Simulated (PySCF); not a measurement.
CH₂F₂, charge -1, doublet, at the geometry of the source list (a state made from the parent by changing its charge; the spin is typed, not shown lowest); PBE/6-31G** (PySCF).

Here is a job for PySCF.
```python
from pyscf import gto, scf, dft

mol = gto.Mole()
mol.atom = '''
    F    -1.066300   -0.744400   -0.067500
    C    -0.002300    0.074600    0.008200
    F     1.109400   -0.676100   -0.088800
    H    -0.008300    0.572800    0.987100
    H    -0.032500    0.773100   -0.839000
'''
mol.basis = '6-31g**'
mol.charge = -1
mol.spin = 1
mol.verbose = 4
mol.build()

mf = dft.UKS(mol)
mf.xc = 'pbe'
mf.diis = False
mf.max_cycle = 100
mf.kernel()
```

Question: What does PySCF print? Leave out banner, timings and long lists.

Answer: 
```
PySCF version 2.14.0

[INPUT] verbose = 4
[INPUT] num. atoms = 5
[INPUT] num. electrons = 27
[INPUT] charge = -1
[INPUT] spin (= nelec alpha-beta = 2S) = 1
[INPUT] symmetry False subgroup None
[INPUT] Mole.unit = angstrom
[INPUT] Symbol           X                Y                Z      unit          X                Y                Z       unit  Magmom
[INPUT]  1 F     -1.066300000000  -0.744400000000  -0.067500000000 AA   -2.015014966624  -1.406712127126  -0.127556513408 Bohr   0.0
[INPUT]  2 C     -0.002300000000   0.074600000000   0.008200000000 AA   -0.004346370086   0.140973568893   0.015495754221 Bohr   0.0
[INPUT]  3 F      1.109400000000  -0.676100000000  -0.088800000000 AA    2.096462162592  -1.277643832818  -0.167807679861 Bohr   0.0
[INPUT]  4 H     -0.008300000000   0.572800000000   0.987100000000 AA   -0.015684726834   1.082435124151   1.865348657558 Bohr   0.0
[INPUT]  5 H     -0.032500000000   0.773100000000  -0.839000000000 AA   -0.061416099048   1.460947266901  -1.585480218510 Bohr   0.0

nuclear repulsion = 77.8198093888014
number of shells = 24
number of NR pGTOs = 95
number of NR cGTOs = 52
basis = 6-31g**
ecp = {}

******** <class 'pyscf.dft.uks.UKS'> ********
method = UKS
initial guess = minao
damping factor = 0
level_shift factor = 0
DIIS disabled
SCF conv_tol = 1e-09
SCF conv_tol_grad = None
SCF max_cycles = 100
direct_scf = True
direct_scf_tol = 1e-13
number electrons alpha = 14  beta = 13
XC library pyscf.dft.libxc version 7.1.2
    S. Lehtola, C. Steigemann, M. J. T. Oliveira, and M. A. L. Marques,  SoftwareX 7, 1–5 (2018)
XC functionals = pbe
    J. P. Perdew, K. Burke, and M. Ernzerhof,  Phys. Rev. Lett. 77, 3865 (1996)
    J. P. Perdew, K. Burke, and M. Ernzerhof,  Phys. Rev. Lett. 78, 1396 (1997)
    J. P. Perdew, K. Burke, and M. Ernzerhof,  Phys. Rev. Lett. 77, 3865 (1996)
    J. P. Perdew, K. Burke, and M. Ernzerhof,  Phys. Rev. Lett. 78, 1396 (1997)
radial grids:
    Treutler-Ahlrichs [JCP 102, 346 (1995); DOI:10.1063/1.469408] (M4) radial grids

becke partition: Becke, JCP 88, 2547 (1988); DOI:10.1063/1.454033
pruning grids: <function nwchem_prune>
grids dens level: 3
symmetrized grids: False
atomic radii adjust function: <function treutler_atomic_radii_adjust>
small_rho_cutoff = 0
Set gradient conv threshold to 3.16228e-05
tot grids = 62264
init E= -238.949712342365

cycle= 1 E= -238.359935460253  delta_E= 0.59  |g|= 0.584  |ddm|= 2.52
cycle= 2 E= -238.16321090901  delta_E= 0.197  |g|= 1.04  |ddm|= 10.1
cycle= 3 E= -237.497753081313  delta_E= 0.665  |g|= 1.63  |ddm|= 10.2
cycle= 4 E= -233.280448030077  delta_E= 4.22  |g|= 3.42  |ddm|= 16.6
cycle= 5 E= -230.974097270527  delta_E= 2.31  |g|= 3.98  |ddm|= 16.5
cycle= 6 E= -211.365174619193  delta_E= 19.6  |g|= 6.05  |ddm|= 17.9
cycle= 7 E= -217.17642546725  delta_E= -5.81  |g|= 4.76  |ddm|= 18.7
cycle= 8 E= -185.097678264805  delta_E= 32.1  |g|= 6.16  |ddm|= 40.8
cycle= 9 E= -214.232855291429  delta_E= -29.1  |g|= 4.79  |ddm|= 40.9
cycle= 10 E= -184.839002290835  delta_E= 29.4  |g|= 6.13  |ddm|= 39.2
cycle= 11 E= -214.140850613693  delta_E= -29.3  |g|= 4.79  |ddm|= 39.2
cycle= 12 E= -184.874422520277  delta_E= 29.3  |g|= 6.13  |ddm|= 38.9
cycle= 13 E= -214.134837306869  delta_E= -29.3  |g|= 4.78  |ddm|= 38.9
cycle= 14 E= -184.879724921691  delta_E= 29.3  |g|= 6.13  |ddm|= 38.9
cycle= 15 E= -214.134235210028  delta_E= -29.3  |g|= 4.78  |ddm|= 38.9
cycle= 16 E= -184.88036476815  delta_E= 29.3  |g|= 6.13  |ddm|= 38.9
cycle= 17 E= -214.134169877325  delta_E= -29.3  |g|= 4.78  |ddm|= 38.9
cycle= 18 E= -184.88044172311  delta_E= 29.3  |g|= 6.13  |ddm|= 38.9
cycle= 19 E= -214.134163098753  delta_E= -29.3  |g|= 4.78  |ddm|= 38.9
cycle= 20 E= -184.880451444517  delta_E= 29.3  |g|= 6.13  |ddm|= 38.9
cycle= 21 E= -214.134162534828  delta_E= -29.3  |g|= 4.78  |ddm|= 38.9
cycle= 22 E= -184.880452823903  delta_E= 29.3  |g|= 6.13  |ddm|= 38.9
cycle= 23 E= -214.134162537319  delta_E= -29.3  |g|= 4.78  |ddm|= 38.9
cycle= 24 E= -184.880453064266  delta_E= 29.3  |g|= 6.13  |ddm|= 38.9
cycle= 25 E= -214.134162558962  delta_E= -29.3  |g|= 4.78  |ddm|= 38.9
cycle= 26 E= -184.880453117825  delta_E= 29.3  |g|= 6.13  |ddm|= 38.9
cycle= 27 E= -214.134162568255  delta_E= -29.3  |g|= 4.78  |ddm|= 38.9
cycle= 28 E= -184.880453132238  delta_E= 29.3  |g|= 6.13  |ddm|= 38.9
cycle= 29 E= -214.134162571495  delta_E= -29.3  |g|= 4.78  |ddm|= 38.9
cycle= 30 E= -184.880453136529  delta_E= 29.3  |g|= 6.13  |ddm|= 38.9
cycle= 31 E= -214.134162572561  delta_E= -29.3  |g|= 4.78  |ddm|= 38.9
cycle= 32 E= -184.880453137867  delta_E= 29.3  |g|= 6.13  |ddm|= 38.9
cycle= 33 E= -214.134162572905  delta_E= -29.3  |g|= 4.78  |ddm|= 38.9
cycle= 34 E= -184.880453138286  delta_E= 29.3  |g|= 6.13  |ddm|= 38.9
cycle= 35 E= -214.134162573015  delta_E= -29.3  |g|= 4.78  |ddm|= 38.9
cycle= 36 E= -184.880453138423  delta_E= 29.3  |g|= 6.13  |ddm|= 38.9
cycle= 37 E= -214.134162573051  delta_E= -29.3  |g|= 4.78  |ddm|= 38.9
cycle= 38 E= -184.880453138462  delta_E= 29.3  |g|= 6.13  |ddm|= 38.9
cycle= 39 E= -214.134162573062  delta_E= -29.3  |g|= 4.78  |ddm|= 38.9
cycle= 40 E= -184.880453138477  delta_E= 29.3  |g|= 6.13  |ddm|= 38.9
cycle= 41 E= -214.134162573066  delta_E= -29.3  |g|= 4.78  |ddm|= 38.9
cycle= 42 E= -184.880453138482  delta_E= 29.3  |g|= 6.13  |ddm|= 38.9
cycle= 43 E= -214.134162573067  delta_E= -29.3  |g|= 4.78  |ddm|= 38.9
cycle= 44 E= -184.88045313848  delta_E= 29.3  |g|= 6.13  |ddm|= 38.9
cycle= 45 E= -214.134162573066  delta_E= -29.3  |g|= 4.78  |ddm|= 38.9
cycle= 46 E= -184.880453138484  delta_E= 29.3  |g|= 6.13  |ddm|= 38.9
cycle= 47 E= -214.134162573067  delta_E= -29.3  |g|= 4.78  |ddm|= 38.9
cycle= 48 E= -184.880453138484  delta_E= 29.3  |g|= 6.13  |ddm|= 38.9
cycle= 49 E= -214.134162573068  delta_E= -29.3  |g|= 4.78  |ddm|= 38.9
cycle= 50 E= -184.880453138484  delta_E= 29.3  |g|= 6.13  |ddm|= 38.9
cycle= 51 E= -214.134162573068  delta_E= -29.3  |g|= 4.78  |ddm|= 38.9
cycle= 52 E= -184.880453138489  delta_E= 29.3  |g|= 6.13  |ddm|= 38.9
cycle= 53 E= -214.134162573068  delta_E= -29.3  |g|= 4.78  |ddm|= 38.9
cycle= 54 E= -184.880453138486  delta_E= 29.3  |g|= 6.13  |ddm|= 38.9
cycle= 55 E= -214.134162573067  delta_E= -29.3  |g|= 4.78  |ddm|= 38.9
cycle= 56 E= -184.880453138486  delta_E= 29.3  |g|= 6.13  |ddm|= 38.9
cycle= 57 E= -214.134162573069  delta_E= -29.3  |g|= 4.78  |ddm|= 38.9
cycle= 58 E= -184.880453138486  delta_E= 29.3  |g|= 6.13  |ddm|= 38.9
cycle= 59 E= -214.134162573068  delta_E= -29.3  |g|= 4.78  |ddm|= 38.9
cycle= 60 E= -184.880453138484  delta_E= 29.3  |g|= 6.13  |ddm|= 38.9
cycle= 61 E= -214.134162573068  delta_E= -29.3  |g|= 4.78  |ddm|= 38.9
cycle= 62 E= -184.880453138486  delta_E= 29.3  |g|= 6.13  |ddm|= 38.9
cycle= 63 E= -214.134162573068  delta_E= -29.3  |g|= 4.78  |ddm|= 38.9
cycle= 64 E= -184.880453138486  delta_E= 29.3  |g|= 6.13  |ddm|= 38.9
cycle= 65 E= -214.134162573067  delta_E= -29.3  |g|= 4.78  |ddm|= 38.9
cycle= 66 E= -184.880453138485  delta_E= 29.3  |g|= 6.13  |ddm|= 38.9
cycle= 67 E= -214.134162573068  delta_E= -29.3  |g|= 4.78  |ddm|= 38.9
cycle= 68 E= -184.880453138486  delta_E= 29.3  |g|= 6.13  |ddm|= 38.9
cycle= 69 E= -214.134162573067  delta_E= -29.3  |g|= 4.78  |ddm|= 38.9
cycle= 70 E= -184.880453138487  delta_E= 29.3  |g|= 6.13  |ddm|= 38.9
cycle= 71 E= -214.134162573068  delta_E= -29.3  |g|= 4.78  |ddm|= 38.9
cycle= 72 E= -184.880453138486  delta_E= 29.3  |g|= 6.13  |ddm|= 38.9
cycle= 73 E= -214.134162573068  delta_E= -29.3  |g|= 4.78  |ddm|= 38.9
cycle= 74 E= -184.880453138486  delta_E= 29.3  |g|= 6.13  |ddm|= 38.9
cycle= 75 E= -214.134162573068  delta_E= -29.3  |g|= 4.78  |ddm|= 38.9
cycle= 76 E= -184.880453138485  delta_E= 29.3  |g|= 6.13  |ddm|= 38.9
cycle= 77 E= -214.134162573068  delta_E= -29.3  |g|= 4.78  |ddm|= 38.9
cycle= 78 E= -184.880453138486  delta_E= 29.3  |g|= 6.13  |ddm|= 38.9
cycle= 79 E= -214.134162573068  delta_E= -29.3  |g|= 4.78  |ddm|= 38.9
cycle= 80 E= -184.880453138486  delta_E= 29.3  |g|= 6.13  |ddm|= 38.9
cycle= 81 E= -214.134162573068  delta_E= -29.3  |g|= 4.78  |ddm|= 38.9
cycle= 82 E= -184.880453138487  delta_E= 29.3  |g|= 6.13  |ddm|= 38.9
cycle= 83 E= -214.134162573068  delta_E= -29.3  |g|= 4.78  |ddm|= 38.9
cycle= 84 E= -184.880453138487  delta_E= 29.3  |g|= 6.13  |ddm|= 38.9
cycle= 85 E= -214.134162573068  delta_E= -29.3  |g|= 4.78  |ddm|= 38.9
cycle= 86 E= -184.880453138485  delta_E= 29.3  |g|= 6.13  |ddm|= 38.9
cycle= 87 E= -214.134162573068  delta_E= -29.3  |g|= 4.78  |ddm|= 38.9
cycle= 88 E= -184.880453138487  delta_E= 29.3  |g|= 6.13  |ddm|= 38.9
cycle= 89 E= -214.134162573068  delta_E= -29.3  |g|= 4.78  |ddm|= 38.9
cycle= 90 E= -184.880453138486  delta_E= 29.3  |g|= 6.13  |ddm|= 38.9
cycle= 91 E= -214.134162573068  delta_E= -29.3  |g|= 4.78  |ddm|= 38.9
cycle= 92 E= -184.880453138487  delta_E= 29.3  |g|= 6.13  |ddm|= 38.9
cycle= 93 E= -214.134162573068  delta_E= -29.3  |g|= 4.78  |ddm|= 38.9
cycle= 94 E= -184.880453138485  delta_E= 29.3  |g|= 6.13  |ddm|= 38.9
cycle= 95 E= -214.134162573067  delta_E= -29.3  |g|= 4.78  |ddm|= 38.9
cycle= 96 E= -184.880453138485  delta_E= 29.3  |g|= 6.13  |ddm|= 38.9
cycle= 97 E= -214.134162573068  delta_E= -29.3  |g|= 4.78  |ddm|= 38.9
cycle= 98 E= -184.880453138486  delta_E= 29.3  |g|= 6.13  |ddm|= 38.9
cycle= 99 E= -214.134162573068  delta_E= -29.3  |g|= 4.78  |ddm|= 38.9
cycle= 100 E= -184.880453138487  delta_E= 29.3  |g|= 6.13  |ddm|= 38.9
SCF not converged.
SCF energy = -184.880453138487 after 100 cycles  <S^2> = 0.75023634  2S+1 = 2.0002363
```

Convergence was not reached.
